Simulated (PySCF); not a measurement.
**CH4O (SMILES CO) at M06-L/def2-TZVP**

What is the energy change on altering one bond length of CH4O at M06-L/def2-TZVP? Input form: a Python script.

Program for the calculation: PySCF 2.14.0.

1 further run of the same task is left out (set aside as unsound or not needed).

**The experiment to reproduce.**

NIST CCCBDB quotes, for the gas: dipole moment 1.7 D.

How close the calculation comes is told below.

## (1) The structure to begin with

CH4O: 6 atoms, total charge 0, spin state singlet. SMILES: `CO`. The coordinates come from a PBE0-D4/def2-TZVP relaxation.

Bond lengths: C1–O2 1.409 Å, C1–H3 1.090 Å, C1–H4 1.097 Å, C1–H5 1.097 Å, O2–H6 0.959 Å. Angles: C1–O2–H6 108.5°, O2–C1–H3 107.0°, O2–C1–H4 112.4°, O2–C1–H5 112.4°, H3–C1–H4 108.1°, H3–C1–H5 108.1°, H4–C1–H5 108.6°.

## (2) The energy at M06-L/def2-TZVP

calc.py reads:

```python
from pyscf import gto, dft

mol = gto.Mole()
mol.atom = '''
C     -0.088400    -0.207400    -0.275700
O     -0.165000     0.316500     1.030100
H     -0.864700    -0.968400    -0.360900
H      0.878800    -0.683600    -0.479200
H     -0.272700     0.554400    -1.043400
H      0.512100     0.988500     1.129100
'''
mol.verbose = 4
mol.charge = 0
mol.max_memory = 1860
mol.spin = 0
mol.basis = 'def2-tzvp'
mol.build()

mf = dft.RKS(mol)
mf.xc = 'm06-l'
mf.conv_tol = 1e-10
mf.grids.level = 5
mf.kernel()
if not mf.converged:
    mf = mf.newton().run(mf.mo_coeff, mf.mo_occ)

etot = mf.e_tot
print(f'total energy: {etot:.8f} hartree')
```

On the command line:

```console
$ OMP_NUM_THREADS=1 python calc.py
```

The program printed:

```text
PySCF version 2.14.0

[... 74 lines left out ...]
converged SCF energy = -115.748909475883
total energy: -115.74890948 hartree
```

It took 20 s on 1 thread of Intel Xeon at 2.70GHz, shared host; peak memory 0.47 GiB.

## (3) The distorted shape, same level

input.xyz reads:

```xyz
6

C     -0.291520    -0.408990    -0.305399
O     -0.368120     0.114910     1.000401
H     -1.067820    -1.169990    -0.390599
H      0.675680    -0.885190    -0.508899
H     -0.475820     0.352810    -1.073099
H      0.512100     0.988500     1.129100
```

calc.py reads:

```python
from pyscf import gto, dft

molecule = gto.Mole()
molecule.atom = 'input.xyz'
molecule.charge = 0
molecule.verbose = 3
molecule.max_memory = 1860
molecule.basis = 'def2-tzvp'
molecule.build()

mf = dft.RKS(molecule, xc='m06-l')
mf.grids.level = 5
mf.conv_tol = 1e-10
mf.kernel()
if not mf.converged:
    mf = mf.newton().run(mf.mo_coeff, mf.mo_occ)

energy = mf.e_tot
print('Final energy', energy)
```

On the command line:

```console
$ OMP_NUM_THREADS=1 python calc.py
```

The program printed:

```text
converged SCF energy = -115.70656477773
Final energy -115.70656477773022
```

It took 24 s on 1 thread of Intel Xeon at 2.70GHz, shared host; peak memory 0.47 GiB.

## (4) Results

At M06-L/def2-TZVP:

```
                                                         quantity          value
                                        first shape: total energy  -115.74891 Eh
                                       first shape: dipole moment         1.59 D
                                         first shape: HOMO energy       -6.46 eV
                                         first shape: LUMO energy        1.09 eV
                                       first shape: HOMO–LUMO gap        7.55 eV
                                    distorted shape: total energy  -115.70656 Eh
                                   distorted shape: dipole moment         1.64 D
                                     distorted shape: HOMO energy       -6.25 eV
                                     distorted shape: LUMO energy       -0.97 eV
                                   distorted shape: HOMO–LUMO gap        5.28 eV
energy change with the O2–H6 bond stretched from 0.959 to 1.247 Å       1.152 eV
```

**Reading.** With the O2–H6 bond stretched from 0.959 to 1.247 Å the energy rises by 1.15 eV (27 kcal/mol). The first shape isn't relaxed at this level, so the change isn't measured from a minimum. The measured dipole moment is 1.70 D (NIST CCCBDB); the computed value is 0.11 D (6 %) too low.
